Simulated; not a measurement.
# H₃S+ (triplet): the correlation ladder at scale of all distances = 1.766, 6-31G

How much of the correlation energy of H₃S+ (triplet) does each wave-function method recover here?

The runs use an electronic-structure code, Gaussian basis; 6-31G, core rule «outside noble gas», up to 5 orbitals frozen.

The runs, in order: UHF; CCSD(T) on ROHF; CCSD(T) on UHF; BCCD(T) on ROHF; CISD as a restricted active space (open shells left free, so some higher excitations enter); CCSDT(Q) on ROHF; CCSDT(Q) on UHF; CISDTQ; CCSDTQ on ROHF; CCSDTQ on UHF; CASSCF and MRCISD+Q, 4 electrons in 4 orbitals; CASSCF and NEVPT2, 4 electrons in 4 orbitals; CASSCF and MRCISD+Q, 8 electrons in 7 orbitals; CASSCF and NEVPT2, 8 electrons in 7 orbitals; Full CI.

14 further runs of the same task are left out: 2 for a known fault of the program, 9 that didn't finish, 3 set aside as unsound or not needed. Runs told in other sessions of the task aren't counted.

### Step 1. The geometry

The geometry derives from a PBE0/def2-TZVP stationary point (not a proven minimum). All distances are scaled together.

4 atoms, charge 1, spin multiplicity 3.

Atoms are counted from 1 here; the program's logs count them from 0.

No contacts short enough for the rule that draws bonds.

As a file:

| atom | x (Å) | y (Å) | z (Å) |
| --- | --- | --- | --- |
| S1 | 0.0000 | -0.0691 | 0.0000 |
| H2 | 0.0000 | 2.3283 | 0.0000 |
| H3 | 0.0000 | -0.0657 | 2.6845 |
| H4 | 0.0000 | -0.0657 | -2.6845 |

In the tables R marks a restricted open-shell determinant and U an unrestricted one; 'pair' is the active space of 4 electrons in 4 orbitals; 'valence' is the active space of 8 electrons in 7 orbitals; energies count from the table's Hartree-Fock row.

### Step 2. UHF

File in.yaml:

```yaml
crystal:
  periodic: [false, false, false]
  atoms:
    - {symbol: S, position_ang: [0.000000, -0.069058, 0.000000]}
    - {symbol: H, position_ang: [0.000000, 2.328252, 0.000000]}
    - {symbol: H, position_ang: [0.000000, -0.065683, 2.684544]}
    - {symbol: H, position_ang: [0.000000, -0.065683, -2.684544]}
basis:
  gaussian: {orbitals: 6-31G}
total_charge: 1
magnetization: {spin_polarized: true, initial_magnetization: 2}
hamiltonian: {xc: hf}
output: {orbitals: {seedname: orbitals}}
```

On the command line:

```sh
$ dft run in.yaml --threads 1 --pin off --events-out ev --progress --plain --max-ram 2393MiB
```

Standard output:

```text
Functional definition: HF
  name "HF"
  cite "Fock, Z. Phys. 61, 126 (1930) doi:10.1007/BF01340294"
  parent pbe
  exchange = exact_x
  correlation = 0
236 factors; integrals over basis functions are off by at most 1.9e-4 eV
mean field evaluation 1: about -10840.1612 eV, gradient 1.5e1 eV
mean field evaluation 2: about -10840.1645 eV, gradient 1.5e1 eV
mean field evaluation 4: about -10844.2218 eV, gradient 4.3e0 eV
mean field evaluation 8: about -10845.0875 eV, gradient 3.1e0 eV
mean field evaluation 16: about -10846.5060 eV, gradient 2.4e-5 eV
mean field evaluation 32: about -10847.5282 eV, gradient 1.9e-4 eV
mean field evaluation 64: about -10845.5285 eV, gradient 5.1e0 eV
mean field evaluation 96: about -10844.5784 eV, gradient 5.6e0 eV
mean field evaluation 128: about -10842.2107 eV, gradient 2.8e0 eV
mean field -10847.52822149 eV, -398.6393094209 hartree, gradient 4.1e-6 eV, S^2 3.735447; 3 other end points of the search recorded, 0 dependent functions left out
reference -10847.52822149 eV, -398.6393094209 hartree; 10, 8 occupied and 9, 11 virtual orbitals, 236 factors
Total energy: -10847.52822149 eV, -398.6393094209 hartree
```

Wall time 0.24 s (1 thread of AMD EPYC 7B13, shared host).

From the report: ⟨S²⟩ of the determinant 3.735 (pure triplet: 2.00). The determinant of HF (⟨S²⟩ 3.74) is far from a pure spin state, so its energy mixes those of several spin states; that is harmless only where they are near-degenerate.

### Step 3. CCSD(T) on ROHF

in.yaml, as its differences from that of step 2:

```diff
@@ -10,4 +10,3 @@
 total_charge: 1
-magnetization: {spin_polarized: true, initial_magnetization: 2}
-hamiltonian: {xc: hf}
-output: {orbitals: {seedname: orbitals}}
+magnetization: {spin_polarized: false, initial_magnetization: 2}
+correlation: {method: ccsd_t, electrons: outside_noble_gas}
```

The command is unchanged.

Standard output (excerpt; [...] marks lines left out):

```text
Functional definition: HF
  name "HF"
  cite "Fock, Z. Phys. 61, 126 (1930) doi:10.1007/BF01340294"
  parent pbe
[...]
236 factors; integrals over basis functions are off by at most 1.9e-4 eV
[...]
mean field -10843.97754845 eV, -398.5088245935 hartree, gradient 1.9e-6 eV, S^2 2.000000; 23 other end points of the search recorded, 0 dependent functions left out
[...]
determinant -10843.97754845 eV, -398.5088245935 hartree, with singles and doubles -10846.48706957 eV, -398.6010477935 hartree
determinant -10843.82055137 eV, -398.5030550571 hartree, with singles and doubles -10847.81175877 eV, -398.6497292240 hartree
determinant -10843.31118257 eV, -398.4843360991 hartree, with singles and doubles -10845.63984763 eV, -398.5699129617 hartree
determinant -10843.16048904 eV, -398.4787982139 hartree, with singles and doubles -10846.01751608 eV, -398.5837920213 hartree
[...]
determinant -10840.54881090 eV, -398.3828208126 hartree, with singles and doubles -10842.22859727 eV, -398.4445518231 hartree
determinant -10843.82055137 eV, -398.5030550571 hartree, with singles and doubles -10848.87496042 eV, -398.6888011638 hartree
unrestricted determinant -10847.52822149 eV, -398.6393094209 hartree, S^2 3.7354
5 core orbitals not correlated: weight in the atoms' cores, before any rotation towards them, 1.000 or more for the frozen orbitals, at most 0.000 for the correlated occupied ones
reference -10843.82055137 eV, -398.5030550571 hartree; 5, 3 occupied and 9, 11 virtual orbitals, 236 factors
second order -2.72479091 eV of doubles, -0.01167569 eV of singles
cycle   1  -2.87842148 eV  change   -6.1e-1 eV  update   1.6e-1
[...]
cycle  52  -5.05435861 eV  change   -7.7e-6 eV  update   5.2e-6
perturbative correction -0.71120641 eV, -0.0261363535 hartree
WARN: the results are in doubt because among natural orbitals full CI differs from the method by +1.242 eV
Total energy: -10849.58611638 eV, -398.7149356635 hartree
In doubt: among natural orbitals full CI differs from the method by +1.242 eV
```

Run time: 2.8 s. Hardware: 1 thread of AMD EPYC 7B13, shared host.

From the report: correlation -5.7656 eV; T1 0.160; largest double amplitude 0.80. Mind the lines of doubt at the end of the log.

### Step 4. CCSD(T) on UHF

in.yaml, as its differences from that of step 3:

```diff
@@ -10,3 +10,3 @@
 total_charge: 1
-magnetization: {spin_polarized: false, initial_magnetization: 2}
+magnetization: {spin_polarized: true, initial_magnetization: 2}
 correlation: {method: ccsd_t, electrons: outside_noble_gas}
```

Launched as before.

Standard output (excerpt; [...] marks lines left out):

```text
Functional definition: HF
  name "HF"
  cite "Fock, Z. Phys. 61, 126 (1930) doi:10.1007/BF01340294"
  parent pbe
[...]
236 factors; integrals over basis functions are off by at most 1.9e-4 eV
[...]
mean field -10847.52822149 eV, -398.6393094209 hartree, gradient 4.1e-6 eV, S^2 3.735447; 30 other end points of the search recorded, 0 dependent functions left out
determinant -10847.52822149 eV, -398.6393094209 hartree, with singles and doubles -10848.17093221 eV, -398.6629286044 hartree
determinant -10847.15638501 eV, -398.6256446825 hartree, with singles and doubles -10847.58550431 eV, -398.6414145258 hartree
determinant -10846.50602785 eV, -398.6017444978 hartree, with singles and doubles -10848.11482776 eV, -398.6608668040 hartree
determinant -10846.41310294 eV, -398.5983295702 hartree, with singles and doubles -10848.10643836 eV, -398.6605584990 hartree
[...]
determinant -10845.80532043 eV, -398.5759939748 hartree, with singles and doubles -10847.75516167 eV, -398.6476493189 hartree
determinant -10845.37911539 eV, -398.5603312285 hartree, with singles and doubles -10848.13436541 eV, -398.6615847992 hartree
determinant -10845.37911539 eV, -398.5603312285 hartree, with singles and doubles -10848.65824480 eV, -398.6808370117 hartree
5 core orbitals not correlated: weight in the atoms' cores, before any rotation towards them, 1.000 or more for the frozen orbitals, at most 0.000 for the correlated occupied ones
reference -10847.52822149 eV, -398.6393094209 hartree; 5, 3 occupied and 9, 11 virtual orbitals, 236 factors
second order -0.32168071 eV of doubles, -0.00000000 eV of singles
cycle   1  -0.88386825 eV  change    8.9e-7 eV  update   5.3e-6
[...]
cycle   6  -0.88382942 eV  change    4.5e-6 eV  update   1.6e-6
perturbative correction -0.08518839 eV, -0.0031306157 hartree
WARN: these amplitudes may be one of several solutions (largest doubles amplitude 0.51, level shift 0.00 eV)
Total energy: -10848.49723929 eV, -398.6749201685 hartree
```

It took 6 s on 1 thread of AMD EPYC 7B13, shared host.

From the report: ⟨S²⟩ of the determinant 3.735 (pure triplet: 2.00); correlation -0.9690 eV; T1 0.097; largest double amplitude 0.51. The determinant of CCSD(T) (⟨S²⟩ 3.74) is far from a pure spin state, so its energy mixes those of several spin states; high orders of coupled cluster remove much of that, low ones don't. The report flags that the cluster equations may have other roots.

### Step 5. BCCD(T) on ROHF

in.yaml, as its differences from that of step 4:

```diff
@@ -10,3 +10,3 @@
 total_charge: 1
-magnetization: {spin_polarized: true, initial_magnetization: 2}
-correlation: {method: ccsd_t, electrons: outside_noble_gas}
+magnetization: {spin_polarized: false, initial_magnetization: 2}
+correlation: {method: bccd_t, electrons: outside_noble_gas}
```

Launched as before.

Standard output (excerpt; [...] marks lines left out):

```text
Functional definition: HF
  name "HF"
  cite "Fock, Z. Phys. 61, 126 (1930) doi:10.1007/BF01340294"
  parent pbe
[...]
236 factors; integrals over basis functions are off by at most 1.9e-4 eV
[...]
mean field -10843.97754845 eV, -398.5088245935 hartree, gradient 1.9e-6 eV, S^2 2.000000; 23 other end points of the search recorded, 0 dependent functions left out
[...]
determinant -10843.97754845 eV, -398.5088245935 hartree, with singles and doubles -10846.48706957 eV, -398.6010477935 hartree
determinant -10843.82055137 eV, -398.5030550571 hartree, with singles and doubles -10847.81175877 eV, -398.6497292240 hartree
determinant -10843.31118257 eV, -398.4843360991 hartree, with singles and doubles -10845.63984763 eV, -398.5699129617 hartree
determinant -10843.16048904 eV, -398.4787982139 hartree, with singles and doubles -10846.01751608 eV, -398.5837920213 hartree
[...]
determinant -10840.54881090 eV, -398.3828208126 hartree, with singles and doubles -10842.22859727 eV, -398.4445518231 hartree
determinant -10843.82055137 eV, -398.5030550571 hartree, with singles and doubles -10848.87496042 eV, -398.6888011638 hartree
unrestricted determinant -10847.52822149 eV, -398.6393094209 hartree, S^2 3.7354
5 core orbitals not correlated: weight in the atoms' cores, before any rotation towards them, 1.000 or more for the frozen orbitals, at most 0.000 for the correlated occupied ones
reference -10843.82055137 eV, -398.5030550571 hartree; 5, 3 occupied and 9, 11 virtual orbitals, 236 factors
second order -2.72479091 eV of doubles, -0.01167569 eV of singles
cycle   1  -2.94377817 eV  change   -6.7e-1 eV  update   1.6e-1
[...]
cycle 124  -6.45550716 eV  change    2.6e-6 eV  update   6.0e-7
perturbative correction -1.04031090 eV, -0.0382307205 hartree
WARN: the results are in doubt because among natural orbitals full CI differs from the method by +2.603 eV
Total energy: -10851.31636942 eV, -398.7785212900 hartree
In doubt: among natural orbitals full CI differs from the method by +2.603 eV
```

Wall time 3.4 s (1 thread of AMD EPYC 7B13, shared host).

From the report: correlation -7.4958 eV; largest double amplitude 1.53. Mind the lines of doubt at the end of the log.

### Step 6. CISD as a restricted active space (open shells left free, so some higher excitations enter)

in.yaml, as its differences from that of step 5:

```diff
@@ -11,2 +11,2 @@
 magnetization: {spin_polarized: false, initial_magnetization: 2}
-correlation: {method: bccd_t, electrons: outside_noble_gas}
+correlation: {active_space: {ras: {orbitals: [3, 2, 9], electrons: 8, max_holes: 2, max_particles: 2}, fixed_orbitals: true}}
```

The command is unchanged.

Standard output (excerpt; [...] marks lines left out):

```text
Functional definition: HF
  name "HF"
  cite "Fock, Z. Phys. 61, 126 (1930) doi:10.1007/BF01340294"
  parent pbe
[...]
236 factors; integrals over basis functions are off by at most 1.9e-4 eV
[...]
mean field -10843.97754845 eV, -398.5088245935 hartree, gradient 1.9e-6 eV, S^2 2.000000; 18 other end points of the search recorded, 0 dependent functions left out
reference -10843.97754845 eV, -398.5088245935 hartree; 10, 8 occupied and 9, 11 virtual orbitals, 236 factors
state -10847.03067556 eV, -398.6210249453 hartree
Total energy: -10847.03067556 eV, -398.6210249453 hartree
```

Run time: 0.82 s. Hardware: 1 thread of AMD EPYC 7B13, shared host.

From the report: 1,672 determinants.

### Step 7. CCSDT(Q) on ROHF

in.yaml, as its differences from that of step 6:

```diff
@@ -11,2 +11,2 @@
 magnetization: {spin_polarized: false, initial_magnetization: 2}
-correlation: {active_space: {ras: {orbitals: [3, 2, 9], electrons: 8, max_holes: 2, max_particles: 2}, fixed_orbitals: true}}
+correlation: {method: ccsdt_q, electrons: outside_noble_gas}
```

Same command.

Standard output (excerpt; [...] marks lines left out):

```text
Functional definition: HF
  name "HF"
  cite "Fock, Z. Phys. 61, 126 (1930) doi:10.1007/BF01340294"
  parent pbe
[...]
382 factors; integrals over basis functions are off by at most 6.9e-8 eV
[...]
mean field -10843.97770051 eV, -398.5088301818 hartree, gradient 1.8e-6 eV, S^2 2.000000; 23 other end points of the search recorded, 0 dependent functions left out
[...]
determinant -10843.97770051 eV, -398.5088301818 hartree, with singles and doubles -10846.48720580 eV, -398.6010528000 hartree
determinant -10843.82067509 eV, -398.5030596039 hartree, with singles and doubles -10847.81184442 eV, -398.6497323713 hartree
determinant -10843.31137593 eV, -398.4843432048 hartree, with singles and doubles -10845.64002675 eV, -398.5699195441 hartree
determinant -10843.16067827 eV, -398.4788051680 hartree, with singles and doubles -10846.01766865 eV, -398.5837976281 hartree
[...]
determinant -10840.54904497 eV, -398.3828294148 hartree, with singles and doubles -10842.22882123 eV, -398.4445600536 hartree
determinant -10843.82067509 eV, -398.5030596039 hartree, with singles and doubles -10848.87488120 eV, -398.6887982525 hartree
unrestricted determinant -10847.52839642 eV, -398.6393158496 hartree, S^2 3.7355
5 core orbitals not correlated: weight in the atoms' cores, before any rotation towards them, 1.000 or more for the frozen orbitals, at most 0.000 for the correlated occupied ones
reference -10843.82067509 eV, -398.5030596039 hartree; 5, 3 occupied and 9, 11 virtual orbitals, 382 factors
second order -2.72483903 eV of doubles, -0.01167574 eV of singles
cycle   1  -2.87842119 eV  change   -6.1e-1 eV  update   1.7e-1
[...]
cycle 144  -4.81192928 eV  change    4.3e-7 eV  update   1.2e-7
perturbative correction 0.48949057 eV, 0.0179884468 hartree
WARN: the results are in doubt because among natural orbitals full CI differs from the method by -0.413 eV
Total energy: -10848.14311379 eV, -398.6619062963 hartree
In doubt: among natural orbitals full CI differs from the method by -0.413 eV
```

Run time: 8 s. Hardware: 1 thread of AMD EPYC 7B13, shared host.

From the report: correlation -4.3224 eV; T1 0.108; largest double amplitude 0.62. The program marks this result as in doubt; its last lines say why.

### Step 8. CCSDT(Q) on UHF

in.yaml, as its differences from that of step 7:

```diff
@@ -10,3 +10,3 @@
 total_charge: 1
-magnetization: {spin_polarized: false, initial_magnetization: 2}
+magnetization: {spin_polarized: true, initial_magnetization: 2}
 correlation: {method: ccsdt_q, electrons: outside_noble_gas}
```

Launched as before.

Standard output (excerpt; [...] marks lines left out):

```text
Functional definition: HF
  name "HF"
  cite "Fock, Z. Phys. 61, 126 (1930) doi:10.1007/BF01340294"
  parent pbe
[...]
382 factors; integrals over basis functions are off by at most 6.9e-8 eV
[...]
mean field -10847.52839642 eV, -398.6393158496 hartree, gradient 3.9e-6 eV, S^2 3.735452; 30 other end points of the search recorded, 0 dependent functions left out
determinant -10847.52839642 eV, -398.6393158496 hartree, with singles and doubles -10848.17104496 eV, -398.6629327477 hartree
determinant -10847.15660463 eV, -398.6256527534 hartree, with singles and doubles -10847.58570842 eV, -398.6414220266 hartree
determinant -10846.50623894 eV, -398.6017522549 hartree, with singles and doubles -10848.11534101 eV, -398.6608856656 hartree
determinant -10846.41327398 eV, -398.5983358556 hartree, with singles and doubles -10848.10714754 eV, -398.6605845608 hartree
[...]
determinant -10845.80549587 eV, -398.5760004221 hartree, with singles and doubles -10847.75530849 eV, -398.6476547145 hartree
determinant -10845.37929864 eV, -398.5603379628 hartree, with singles and doubles -10848.13444044 eV, -398.6615875565 hartree
determinant -10845.37929864 eV, -398.5603379628 hartree, with singles and doubles -10848.65823498 eV, -398.6808366510 hartree
5 core orbitals not correlated: weight in the atoms' cores, before any rotation towards them, 1.000 or more for the frozen orbitals, at most 0.000 for the correlated occupied ones
reference -10847.52839642 eV, -398.6393158496 hartree; 5, 3 occupied and 9, 11 virtual orbitals, 382 factors
second order -0.32168083 eV of doubles, -0.00000000 eV of singles
cycle   1  -0.40413106 eV  change   -8.2e-2 eV  update   3.4e-2
[...]
cycle  22  -1.02100730 eV  change    1.0e-7 eV  update   3.3e-8
perturbative correction -0.02329991 eV, -0.0008562558 hartree
WARN: these amplitudes may be one of several solutions (largest doubles amplitude 0.74, level shift 0.00 eV)
Total energy: -10848.57270363 eV, -398.6776934315 hartree
```

Run time: 12 s. Hardware: 1 thread of AMD EPYC 7B13, shared host.

From the report: ⟨S²⟩ of the determinant 3.735 (pure triplet: 2.00); correlation -1.0443 eV; T1 0.129; largest double amplitude 0.74. The determinant of CCSDT(Q) (⟨S²⟩ 3.74) is far from a pure spin state, so its energy mixes those of several spin states; high orders of coupled cluster remove much of that, low ones don't. The report flags that the cluster equations may have other roots.

### Step 9. CISDTQ

in.yaml, as its differences from that of step 8:

```diff
@@ -10,3 +10,3 @@
 total_charge: 1
-magnetization: {spin_polarized: true, initial_magnetization: 2}
-correlation: {method: ccsdt_q, electrons: outside_noble_gas}
+magnetization: {spin_polarized: false, initial_magnetization: 2}
+correlation: {active_space: {ras: {orbitals: [3, 2, 9], electrons: 8, max_holes: 4, max_particles: 4}, fixed_orbitals: true}}
```

Launched as before.

Standard output (excerpt; [...] marks lines left out):

```text
Functional definition: HF
  name "HF"
  cite "Fock, Z. Phys. 61, 126 (1930) doi:10.1007/BF01340294"
  parent pbe
[...]
236 factors; integrals over basis functions are off by at most 1.9e-4 eV
[...]
mean field -10843.97754845 eV, -398.5088245935 hartree, gradient 1.9e-6 eV, S^2 2.000000; 18 other end points of the search recorded, 0 dependent functions left out
reference -10843.97754845 eV, -398.5088245935 hartree; 10, 8 occupied and 9, 11 virtual orbitals, 236 factors
state -10848.56740770 eV, -398.6774988100 hartree
Total energy: -10848.56740770 eV, -398.6774988100 hartree
```

It took 1.8 s on 1 thread of AMD EPYC 7B13, shared host.

From the report: 66,546 determinants.

### Step 10. CCSDTQ on ROHF

in.yaml, as its differences from that of step 9:

```diff
@@ -11,2 +11,2 @@
 magnetization: {spin_polarized: false, initial_magnetization: 2}
-correlation: {active_space: {ras: {orbitals: [3, 2, 9], electrons: 8, max_holes: 4, max_particles: 4}, fixed_orbitals: true}}
+correlation: {method: ccsdtq, electrons: outside_noble_gas}
```

Launched as before.

Standard output (excerpt; [...] marks lines left out):

```text
Functional definition: HF
  name "HF"
  cite "Fock, Z. Phys. 61, 126 (1930) doi:10.1007/BF01340294"
  parent pbe
[...]
382 factors; integrals over basis functions are off by at most 6.9e-8 eV
[...]
mean field -10843.97770051 eV, -398.5088301818 hartree, gradient 1.8e-6 eV, S^2 2.000000; 23 other end points of the search recorded, 0 dependent functions left out
[...]
determinant -10843.97770051 eV, -398.5088301818 hartree, with singles and doubles -10846.48720580 eV, -398.6010528000 hartree
determinant -10843.82067509 eV, -398.5030596039 hartree, with singles and doubles -10847.81184442 eV, -398.6497323713 hartree
determinant -10843.31137593 eV, -398.4843432048 hartree, with singles and doubles -10845.64002675 eV, -398.5699195441 hartree
determinant -10843.16067827 eV, -398.4788051680 hartree, with singles and doubles -10846.01766865 eV, -398.5837976281 hartree
[...]
determinant -10840.61531584 eV, -398.3852648243 hartree, with singles and doubles -10843.46244435 eV, -398.4898948670 hartree
determinant -10840.54904497 eV, -398.3828294148 hartree, with singles and doubles -10842.22882123 eV, -398.4445600536 hartree
determinant -10843.82067509 eV, -398.5030596039 hartree, with singles and doubles -10848.87488120 eV, -398.6887982525 hartree
unrestricted determinant -10847.52839642 eV, -398.6393158496 hartree, S^2 3.7355
5 core orbitals not correlated: weight in the atoms' cores, before any rotation towards them, 1.000 or more for the frozen orbitals, at most 0.000 for the correlated occupied ones
reference -10843.82067509 eV, -398.5030596039 hartree; 5, 3 occupied and 9, 11 virtual orbitals, 382 factors
second order -2.72483903 eV of doubles, -0.01167574 eV of singles
cycle   1  -2.87841982 eV  change   -6.1e-1 eV  update   1.7e-1
[...]
cycle  65  -4.78259949 eV  change    1.6e-7 eV  update   6.6e-7
WARN: these amplitudes may be one of several solutions (largest doubles amplitude 0.53, level shift 2.43 eV)
Total energy: -10848.60327458 eV, -398.6788168932 hartree
```

It took 47 s on 1 thread of AMD EPYC 7B13, shared host.

From the report: correlation -4.7826 eV; T1 0.113; largest double amplitude 0.53. The report flags that the cluster equations may have other roots.

(Continued in part 2 of 2.)
